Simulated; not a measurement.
With the unnamed program at the PBE level (PAW), SnS2 in the CdI2 type structure (P-3m1) relaxes to a = 3.703 Å, c = 6.987 Å. Sn has 6 nearest neighbours from 2.60 Å (octahedral); S has 3 nearest neighbours from 2.60 Å (trigonal pyramidal). Against the elements it lies at -0.39 eV/atom, with no fitted shifts.

It is gapped at this level: 1.53 eV (indirect).

Measured, for comparison: gap (eV) 2.18 [indirect; temperature not stated; as given in Joseph M. Gonzalez, Ivan I. Oleynik, Physical review. B. (2016), arXiv:1609.04381] against 1.53 (no spin–orbit coupling); a (Å) 3.646 [room temperature; as given in arXiv:1803.05430] against 3.703; c (Å) 5.893 [room temperature; as given in arXiv:1803.05430] against 6.987 (so far off that another phase or state, or a fault of the measured value, is possible). The calculation is for a static lattice.

The cell was relaxed with PBE under the symmetry of its start. The volume lies over 15 % above that of the usual cell of this phase: another minimum, or an error of the functional. A crystal of weakly bound layers computed without a dispersion correction: the cell and the soft elastic constants depend strongly on that. The references are the lowest solids computed at this level, not always the standard phases. Scalar-relativistic: spin–orbit coupling is off unless named, which matters more the heavier the elements.

Potentials: the earlier of the program's two PAW sets.
